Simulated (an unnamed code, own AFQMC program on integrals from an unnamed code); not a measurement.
**AlSiH₂ (quartet): AFQMC on the coupled-cluster ladder, cc-pVDZ**

How near does AFQMC come to the top of the ladder for AlSiH₂ (quartet)?

The runs use the unnamed code, Gaussian basis, and an in-house AFQMC program on its integrals; all values are calculated; cc-pVDZ, frozen cores.

The runs, in order: PBE (unrestricted); r2SCAN (unrestricted); PBE0 (unrestricted); B3LYP (unrestricted); wB97M-V (unrestricted); B2PLYP (unrestricted); CCSD(T) on UHF; CCSDT(Q) on UHF; CCSD(T) on UHF; CCSD(T) on UHF; Phaseless AFQMC, CISD trial on UHF; Phaseless AFQMC, single-determinant trial on UHF; Free-projection AFQMC, CISD trial on UHF.

**1. The geometry**

The geometry is a PBE0/def2-TZVP stationary point (not a proven minimum) of the parent state, kept for this charge and spin.

4 atoms, charge 0, spin multiplicity 4.

Atoms are counted from 1 here; the program's logs count them from 0.

Bond lengths: Si1–Al2 2.453 Å, Al2–H3 1.595 Å, Al2–H4 1.595 Å. Angles: Si1–Al2–H3 120.0°, Si1–Al2–H4 120.0°, H3–Al2–H4 119.9°.

**2. PBE (unrestricted)**

in.yaml reads:

```yaml
crystal:
  periodic: [false, false, false]
  atoms:
    - {symbol: Si, position_ang: [0.000000, 0.000000, 1.274311]}
    - {symbol: Al, position_ang: [0.000000, 0.000000, -1.178752]}
    - {symbol: H, position_ang: [0.000000, -1.380606, -1.976865]}
    - {symbol: H, position_ang: [0.000000, 1.380606, -1.976865]}
basis:
  gaussian: {orbitals: cc-pVDZ}
magnetization: {spin_polarized: true, initial_magnetization: 3}
hamiltonian: {xc: {name: PBE}}
output: {orbitals: {seedname: orbitals}}
```

Command:

```sh
$ dft run in.yaml --threads 1 --pin off --events-out ev --progress --plain --max-ram 1843MiB
```

What it wrote:

```text
Functional definition: PBE
  name "PBE"
  cite "Perdew, Burke & Ernzerhof, Phys. Rev. Lett. 77, 3865 (1996) doi:10.1103/PhysRevLett.77.3865"
  parent pbe
  parameter kappa = 0.804
  parameter beta = 0.06672455060314922
  exchange = pbe_x(kappa = kappa, mu = beta*pi^2/3)
  correlation = pbe_c(beta = beta)
451 factors; integrals over basis functions are off by at most 9.9e-4 eV
mean field evaluation 1: about -14494.7760 eV, gradient 9.0e0 eV
mean field evaluation 2: about -14494.7717 eV, gradient 7.9e0 eV
mean field evaluation 4: about -14495.6083 eV, gradient 4.7e-1 eV
mean field evaluation 8: about -14495.6086 eV, gradient 1.2e-2 eV
mean field -14495.60860899 eV, -532.7037909039 hartree, gradient 5.3e-5 eV, S^2 3.750656; 0 other end points of the search recorded, 0 dependent functions left out
reference -14495.60864708 eV, -532.7037923037 hartree; 16, 13 occupied and 30, 33 virtual orbitals, 451 factors
Total energy: -14495.60864708 eV, -532.7037923037 hartree
```

Wall time 0.93 s (1 thread of Intel Xeon Platinum 8375C at 2.90GHz (Ice Lake), shared host).

From the report: ⟨S²⟩ of the determinant 3.751 (pure quartet: 3.75).

**3. r2SCAN (unrestricted)**

Edit in.yaml of step 2 so:

```diff
@@ -10,3 +10,2 @@
 magnetization: {spin_polarized: true, initial_magnetization: 3}
-hamiltonian: {xc: {name: PBE}}
-output: {orbitals: {seedname: orbitals}}
+hamiltonian: {xc: {name: r2SCAN}}
```

Same command.

What it wrote:

```text
Functional definition: r2SCAN
  name "r2SCAN"
  cite "Furness, Kaplan, Ning, Perdew & Sun, J. Phys. Chem. Lett. 11, 8208 (2020) doi:10.1021/acs.jpclett.0c02405"
  cite "Furness, Kaplan, Ning, Perdew & Sun, J. Phys. Chem. Lett. 11, 9248 (2020) doi:10.1021/acs.jpclett.0c03077"
  parent r2scan
  parameter k0 = 0.174
  parameter k1 = 0.065
  parameter a1 = 4.9479
  exchange = r2scan_x(k0 = k0, k1 = k1, a1 = a1)
  correlation = r2scan_c
451 factors; integrals over basis functions are off by at most 9.9e-4 eV
mean field evaluation 1: about -14501.4731 eV, gradient 7.3e0 eV
mean field evaluation 2: about -14501.6335 eV, gradient 5.5e0 eV
mean field evaluation 4: about -14502.0517 eV, gradient 3.7e-1 eV
mean field evaluation 8: about -14502.0534 eV, gradient 1.5e-2 eV
mean field evaluation 16: about -14502.0534 eV, gradient 2.0e-5 eV
mean field -14502.05343352 eV, -532.9406338371 hartree, gradient 2.0e-5 eV, S^2 3.751368; 0 other end points of the search recorded, 0 dependent functions left out
reference -14502.05344757 eV, -532.9406343534 hartree; 16, 13 occupied and 30, 33 virtual orbitals, 451 factors
Total energy: -14502.05344757 eV, -532.9406343534 hartree
```

Run time: 2.1 s. Hardware: 1 thread of Intel Xeon Platinum 8375C at 2.90GHz (Ice Lake), shared host.

From the report: ⟨S²⟩ of the determinant 3.751 (pure quartet: 3.75).

**4. PBE0 (unrestricted)**

Edit in.yaml of step 3 so:

```diff
@@ -10,2 +10,3 @@
 magnetization: {spin_polarized: true, initial_magnetization: 3}
-hamiltonian: {xc: {name: r2SCAN}}
+hamiltonian: {xc: {name: PBE0}}
+output: {orbitals: {seedname: orbitals}}
```

Same command.

What it wrote:

```text
Functional definition: PBE0
  name "PBE0"
  cite "Adamo & Barone, J. Chem. Phys. 110, 6158 (1999) doi:10.1063/1.478522"
  cite "Perdew, Burke & Ernzerhof, Phys. Rev. Lett. 77, 3865 (1996) doi:10.1103/PhysRevLett.77.3865"
  parent pbe
  parameter a = 0.25
  parameter kappa = 0.804
  parameter beta = 0.06672455060314922
  exchange = (1 - a)*pbe_x(kappa = kappa, mu = beta*pi^2/3) + a*exact_x
  correlation = pbe_c(beta = beta)
451 factors; integrals over basis functions are off by at most 9.9e-4 eV
mean field evaluation 1: about -14496.6498 eV, gradient 6.0e0 eV
mean field evaluation 2: about -14496.9235 eV, gradient 3.0e0 eV
mean field evaluation 4: about -14497.0467 eV, gradient 2.4e-1 eV
mean field evaluation 8: about -14497.0890 eV, gradient 3.0e-2 eV
mean field evaluation 16: about -14497.0890 eV, gradient 3.6e-5 eV
mean field -14497.08899326 eV, -532.7581940224 hartree, gradient 3.6e-5 eV, S^2 3.750946; 0 other end points of the search recorded, 0 dependent functions left out
reference -14497.08902205 eV, -532.7581950805 hartree; 16, 13 occupied and 30, 33 virtual orbitals, 451 factors
Total energy: -14497.08902205 eV, -532.7581950805 hartree
```

Wall time 1.4 s (1 thread of Intel Xeon Platinum 8375C at 2.90GHz (Ice Lake), shared host).

From the report: ⟨S²⟩ of the determinant 3.751 (pure quartet: 3.75).

**5. B3LYP (unrestricted)**

Edit in.yaml of step 4 so:

```diff
@@ -10,3 +10,2 @@
 magnetization: {spin_polarized: true, initial_magnetization: 3}
-hamiltonian: {xc: {name: PBE0}}
-output: {orbitals: {seedname: orbitals}}
+hamiltonian: {xc: {name: B3LYP}}
```

The command is unchanged.

What it wrote, cut to the lines that bear on the results:

```text
Functional definition: B3LYP
  name "B3LYP"
  cite "Stephens, Devlin, Chabalowski & Frisch, J. Phys. Chem. 98, 11623 (1994) doi:10.1021/j100096a001"
  cite "Becke, Phys. Rev. A 38, 3098 (1988) doi:10.1103/PhysRevA.38.3098"
  cite "Lee, Yang & Parr, Phys. Rev. B 37, 785 (1988) doi:10.1103/PhysRevB.37.785"
  cite "Vosko, Wilk & Nusair, Can. J. Phys. 58, 1200 (1980) doi:10.1139/p80-159"
[...]
451 factors; integrals over basis functions are off by at most 9.9e-4 eV
[...]
mean field -14504.56469715 eV, -533.0329210733 hartree, gradient 3.6e-5 eV, S^2 3.750891; 0 other end points of the search recorded, 0 dependent functions left out
reference -14504.56491734 eV, -533.0329291650 hartree; 16, 13 occupied and 30, 33 virtual orbitals, 451 factors
Total energy: -14504.56491734 eV, -533.0329291650 hartree
```

Run time: 1.3 s. Hardware: 1 thread of Intel Xeon Platinum 8375C at 2.90GHz (Ice Lake), shared host.

From the report: ⟨S²⟩ of the determinant 3.751 (pure quartet: 3.75).

**6. wB97M-V (unrestricted)**

Edit in.yaml of step 5 so:

```diff
@@ -10,2 +10,3 @@
 magnetization: {spin_polarized: true, initial_magnetization: 3}
-hamiltonian: {xc: {name: B3LYP}}
+hamiltonian: {xc: {name: wB97M-V}}
+output: {orbitals: {seedname: orbitals}}
```

Launched as before.

What it wrote, cut to the lines that bear on the results:

```text
Functional definition: wB97M-V
  name "wB97M-V"
  cite "Mardirossian & Head-Gordon, J. Chem. Phys. 144, 214110 (2016) doi:10.1063/1.4952647"
  cite "Becke, J. Chem. Phys. 107, 8554 (1997) doi:10.1063/1.475007"
  cite "Vydrov & Van Voorhis, J. Chem. Phys. 133, 244103 (2010) doi:10.1063/1.3521275"
  # Of w^i u^j: cxij and so on, Table III.
[...]
  gx(w, u) = 1 - cx + cx01*u + cx10*w
  gss(w, u) = css00 + css04*u^4 + css10*w + css20*w^2 + css43*w^4*u^3
  gos(w, u) = cos00 + cos10*w + (cos20 + cos21*u)*w^2 + (cos60 + cos61*u)*w^6
[...]
      + integral(e_c_pw_mod_opposite_spin*gos(b97_w_opposite, b97_u_opposite)) + vv10(b, c)
451 factors; integrals over basis functions are off by at most 9.9e-4 eV
168 factors; integrals over basis functions are off by at most 1.7e-5 eV
[...]
mean field -14502.13838105 eV, -532.9437556010 hartree, gradient 2.9e-5 eV, S^2 3.751145; 0 other end points of the search recorded, 0 dependent functions left out
reference -14502.13842197 eV, -532.9437571049 hartree; 16, 13 occupied and 30, 33 virtual orbitals, 451 factors
Total energy: -14502.13842197 eV, -532.9437571049 hartree
```

Run time: 5.5 s. Hardware: 1 thread of Intel Xeon Platinum 8375C at 2.90GHz (Ice Lake), shared host.

From the report: ⟨S²⟩ of the determinant 3.751 (pure quartet: 3.75).

**7. B2PLYP (unrestricted)**

Edit in.yaml of step 6 so:

```diff
@@ -10,3 +10,3 @@
 magnetization: {spin_polarized: true, initial_magnetization: 3}
-hamiltonian: {xc: {name: wB97M-V}}
-output: {orbitals: {seedname: orbitals}}
+hamiltonian: {xc: {name: B2PLYP}}
+correlation: {electrons: outside_noble_gas}
```

The command is unchanged.

What it wrote, cut to the lines that bear on the results:

```text
Functional definition: B2PLYP
  name "B2PLYP"
  cite "Grimme, J. Chem. Phys. 124, 034108 (2006) doi:10.1063/1.2148954"
  cite "Becke, Phys. Rev. A 38, 3098 (1988) doi:10.1103/PhysRevA.38.3098"
  cite "Lee, Yang & Parr, Phys. Rev. B 37, 785 (1988) doi:10.1103/PhysRevB.37.785"
[...]
451 factors; integrals over basis functions are off by at most 9.9e-4 eV
[...]
mean field -14495.56262428 eV, -532.7021009972 hartree, gradient 1.8e-6 eV, S^2 3.751880; 0 other end points of the search recorded, 0 dependent functions left out
10 core orbitals not correlated: weight in the atoms' cores, before any rotation towards them, 1.000 or more for the frozen orbitals, at most 0.000 for the correlated occupied ones
reference -14495.56276397 eV, -532.7021061305 hartree; 6, 3 occupied and 30, 33 virtual orbitals, 451 factors
second order -4.12358667 eV of doubles, -0.00000000 eV of singles
Total energy: -14496.67613237 eV, -532.7430216645 hartree
```

Wall time 1.3 s (1 thread of Intel Xeon Platinum 8375C at 2.90GHz (Ice Lake), shared host).

From the report: ⟨S²⟩ of the determinant 3.752 (pure quartet: 3.75).

**8. CCSD(T) on UHF**

Edit in.yaml of step 7 so:

```diff
@@ -10,3 +10,2 @@
 magnetization: {spin_polarized: true, initial_magnetization: 3}
-hamiltonian: {xc: {name: B2PLYP}}
-correlation: {electrons: outside_noble_gas}
+correlation: {method: ccsd_t, electrons: outside_noble_gas, hamiltonian_folder: ham}
```

The command is unchanged.

What it wrote, cut to the lines that bear on the results:

```text
Functional definition: HF
  name "HF"
  cite "Fock, Z. Phys. 61, 126 (1930) doi:10.1007/BF01340294"
  parent pbe
[...]
451 factors; integrals over basis functions are off by at most 9.9e-4 eV
[...]
mean field -14474.52821060 eV, -531.9291005521 hartree, gradient 4.0e-6 eV, S^2 3.753190; 1 other end points of the search recorded, 0 dependent functions left out
determinant -14474.52821060 eV, -531.9291005521 hartree, with singles and doubles -14478.60134049 eV, -532.0787853145 hartree
determinant -14471.53670839 eV, -531.8191648733 hartree, with singles and doubles -14475.68348300 eV, -531.9715560295 hartree
10 core orbitals not correlated: weight in the atoms' cores, before any rotation towards them, 1.000 or more for the frozen orbitals, at most 0.000 for the correlated occupied ones
reference -14474.52821060 eV, -531.9291005521 hartree; 6, 3 occupied and 30, 33 virtual orbitals, 451 factors
second order -3.13907874 eV of doubles, -0.00000000 eV of singles
cycle   1  -4.07330524 eV  change   -1.8e-4 eV  update   6.9e-4
[...]
cycle   7  -4.07337092 eV  change   -6.3e-6 eV  update   3.3e-6
perturbative correction -0.11123423 eV, -0.0040877825 hartree
Total energy: -14478.71281575 eV, -532.0828819548 hartree
```

Wall time 1.4 s (1 thread of Intel Xeon Platinum 8375C at 2.90GHz (Ice Lake), shared host).

From the report: ⟨S²⟩ of the determinant 3.753 (pure quartet: 3.75); correlation -4.1846 eV; T1 0.028; largest double amplitude 0.06.

This run also writes the integrals to the folder ham.

**9. CCSDT(Q) on UHF**

Edit in.yaml of step 8 so:

```diff
@@ -10,2 +10,2 @@
 magnetization: {spin_polarized: true, initial_magnetization: 3}
-correlation: {method: ccsd_t, electrons: outside_noble_gas, hamiltonian_folder: ham}
+correlation: {method: ccsdt_q, electrons: outside_noble_gas}
```

Same command.

What it wrote, cut to the lines that bear on the results:

```text
Functional definition: HF
  name "HF"
  cite "Fock, Z. Phys. 61, 126 (1930) doi:10.1007/BF01340294"
  parent pbe
[...]
862 factors; integrals over basis functions are off by at most 1.8e-7 eV
[...]
mean field -14474.52825842 eV, -531.9291023094 hartree, gradient 4.1e-6 eV, S^2 3.753190; 1 other end points of the search recorded, 0 dependent functions left out
determinant -14474.52825842 eV, -531.9291023094 hartree, with singles and doubles -14478.60138463 eV, -532.0787869366 hartree
determinant -14471.53677537 eV, -531.8191673350 hartree, with singles and doubles -14475.68354687 eV, -531.9715583768 hartree
10 core orbitals not correlated: weight in the atoms' cores, before any rotation towards them, 1.000 or more for the frozen orbitals, at most 0.000 for the correlated occupied ones
reference -14474.52825842 eV, -531.9291023094 hartree; 6, 3 occupied and 30, 33 virtual orbitals, 862 factors
second order -3.13910947 eV of doubles, -0.00000000 eV of singles
cycle   1  -3.78984017 eV  change   -6.5e-1 eV  update   7.7e-2
[...]
cycle  16  -4.21775498 eV  change    4.9e-7 eV  update   3.4e-7
perturbative correction -0.00629487 eV, -0.0002313320 hartree
Total energy: -14478.75230827 eV, -532.0843332780 hartree
```

Run time: 9.5 s. Hardware: 1 thread of Intel Xeon Platinum 8375C at 2.90GHz (Ice Lake), shared host.

From the report: ⟨S²⟩ of the determinant 3.753 (pure quartet: 3.75); correlation -4.2240 eV; T1 0.031; largest double amplitude 0.07.

[end of part 1 of 2]
